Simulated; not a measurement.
In the unnamed program at the r²SCAN level (PAW), YN in the rock salt structure (Fm-3m) relaxes to a = 4.896 Å. Y has 6 nearest neighbours from 2.45 Å (octahedral); N has 6 nearest neighbours from 2.45 Å (octahedral). Against the elements it lies at -190 kJ/mol of atoms, with no fitted shifts.

It is gapped at this level: 0.58 eV (indirect). The valence maximum lies at Γ and the conduction minimum at X (3 equivalent valleys). The screened hybrid HSE06 puts the gap at 1.10 eV. Gap from r²SCAN with spin–orbit coupling: 0.56 eV. Electrons at the band edge weigh 0.15, 0.15, 1.3 mₑ (principal values).

An equation-of-state fit gives a bulk modulus of 169 GPa. Bader charges are Y +1.97, N -1.97 e.

Measured, for comparison: a (Å) 4.877 [temperature not stated; as given in G. Soto, M.G. Moreno-Armenta, A. Reyes-Serrato, Computational Materials Science (2007), arXiv:cond-mat/0703568] against 4.896; ΔH_f (eV/atom) -1.55 [room temperature; 298 K; as given in Rico Friedrich, Stefano Curtarolo, The Journal of Chemical Physics (2024), arXiv:2310.18187] against -1.97. The calculation is for a static lattice.

The r²SCAN relaxation kept the symmetry of its start. No spin polarisation was allowed. The references are the lowest solids computed at this level, not always the standard phases (solids in place of the gases). Spin–orbit coupling is left out wherever it is not named.

Potentials: the later of the program's two PAW sets.
